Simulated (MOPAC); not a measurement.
Input file for MOPAC: PM3 on NH3 (SMILES N).

```
PM3 1SCF PRECISE CHARGE=0 THREADS=1
H3N

N      0.43977806 1    -0.21666562 1     0.10687710 1
H      0.43347886 1     0.73462224 1    -0.24371592 1
H      1.25902548 1    -0.67880333 1    -0.27211663 1
H     -0.37811970 1    -0.68783892 1    -0.26326018 1
```

Program output:

```
*******************************************************************************
 **                                                                           **
 **                              MOPAC v23.2.5                                **
 **                                                                           **
 *******************************************************************************
 ** MOPAC's Digital Object Identifier: https://doi.org/10.5281/zenodo.6511958 **
 **                                                                           **
 ** Please cite the open-source release paper for use of this MOPAC version:  **
 ** J. E. Moussa and J. J. P. Stewart (2026)                                  **
 ** MOPAC: An open-source semiempirical molecular orbital program             **
 ** J. Open Source Softw., 11(119), 8025, https://doi.org/10.21105/joss.08025 **
 *******************************************************************************

                              PM3 CALCULATION RESULTS

 *******************************************************************************
 *  PM3        - The PM3 Hamiltonian to be used
 *
 *
 *
 *                 CHARGE ON SYSTEM = 0
 *
 *
 *
 *  PRECISE    - TIGHTER CRITERIA TO BE USED
 *  1SCF       - DO 1 SCF AND THEN STOP
 *  THREADS=1  - MULTI-THREADING NOT USED
 *  T=         - A TIME OF 172800.0 SECONDS REQUESTED
 *  DUMP=N     - RESTART FILE WRITTEN EVERY 7200.0 SECONDS REQUESTED
 *******************************************************************************
PM3 1SCF PRECISE CHARGE=0 THREADS=1
 H3N

   ATOM   CHEMICAL          X               Y               Z
  NUMBER   SYMBOL      (ANGSTROMS)     (ANGSTROMS)     (ANGSTROMS)

     1       N          0.43977806  *  -0.21666562  *   0.10687710  *
     2       H          0.43347886  *   0.73462224  *  -0.24371592  *
     3       H          1.25902548  *  -0.67880333  *  -0.27211663  *
     4       H         -0.37811970  *  -0.68783892  *  -0.26326018  *



          CARTESIAN COORDINATES

    NO.       ATOM           X           Y           Z

     1         N          0.4398     -0.2167      0.1069
     2         H          0.4335      0.7346     -0.2437
     3         H          1.2590     -0.6788     -0.2721
     4         H         -0.3781     -0.6878     -0.2633

  H: (PM3): J. J. P. STEWART, J. COMP. CHEM. 10, 209 (1989).
  N: (PM3): J. J. P. STEWART, J. COMP. CHEM. 10, 209 (1989).

           Empirical Formula: H3 N  =     4 atoms



      MOLECULAR POINT GROUP   :   C3v


      RHF CALCULATION, NO. OF DOUBLY OCCUPIED LEVELS = 4


 -------------------------------------------------------------------------------
 PM3 1SCF PRECISE CHARGE=0 THREADS=1
 H3N



     1SCF WAS SPECIFIED, SO BFGS WAS NOT USED
     SCF FIELD WAS ACHIEVED


                              PM3 CALCULATION
                                                       MOPAC v23.2.5 Linux




          FINAL HEAT OF FORMATION =         -2.74747 KCAL/MOL =     -11.49542 KJ/MOL


          COSMO AREA              =         47.82 SQUARE ANGSTROMS
          COSMO VOLUME            =         30.02 CUBIC ANGSTROMS

          IONIZATION POTENTIAL    =          9.739619 EV
          HOMO LUMO ENERGIES (EV) =         -9.740  3.255
          NO. OF FILLED LEVELS    =          4
          MOLECULAR WEIGHT        =         17.0304         POINT GROUP:  C3v

          MOLECULAR DIMENSIONS (Angstroms)

            Atom       Atom       Distance
            H     4    H     2     1.63782
            H     3    H     2     1.41762
            H     2    N     1     0.36663


          SCF CALCULATIONS        =          1





   ATOM   CHEMICAL          X               Y               Z
  NUMBER   SYMBOL      (ANGSTROMS)     (ANGSTROMS)     (ANGSTROMS)

     1       N          0.43977806  *  -0.21666562  *   0.10687710  *
     2       H          0.43347886  *   0.73462224  *  -0.24371592  *
     3       H          1.25902548  *  -0.67880333  *  -0.27211663  *
     4       H         -0.37811970  *  -0.68783892  *  -0.26326018  *

                             CARTESIAN COORDINATES

   1    N        0.439778060    -0.216665620     0.106877100
   2    H        0.433478860     0.734622240    -0.243715920
   3    H        1.259025480    -0.678803330    -0.272116630
   4    H       -0.378119700    -0.687838920    -0.263260180


           Empirical Formula: H3 N  =     4 atoms



      MOLECULAR POINT GROUP   :   C3v


                  EIGENVALUES
 -28.56131 -15.02581 -15.02000  -9.73962   3.25519   5.22597   5.22972


              NET ATOMIC CHARGES AND DIPOLE CONTRIBUTIONS

  ATOM NO.   TYPE          CHARGE      No. of ELECS.   s-Pop       p-Pop
    1          N           0.000223        4.9998     1.43117     3.56860
    2          H          -0.000043        1.0000     1.00004
    3          H          -0.000147        1.0001     1.00015
    4          H          -0.000033        1.0000     1.00003
 DIPOLE           X         Y         Z       TOTAL
 POINT-CHG.    -0.000     0.000     0.000     0.001
 HYBRID        -0.008     0.026    -1.567     1.568
 SUM           -0.009     0.026    -1.567     1.567


          ATOMIC ORBITAL ELECTRON POPULATIONS

     Atom    s        px        py        pz
    1  N   1.43117   0.97757   0.97766   1.61338
    2  H   1.00004
    3  H   1.00015
    4  H   1.00003

 **********************
 *                    *
 * JOB ENDED NORMALLY *
 *                    *
 **********************




 == MOPAC DONE ==
```

The run finished.

Cost: roughly 0.010 core-seconds.
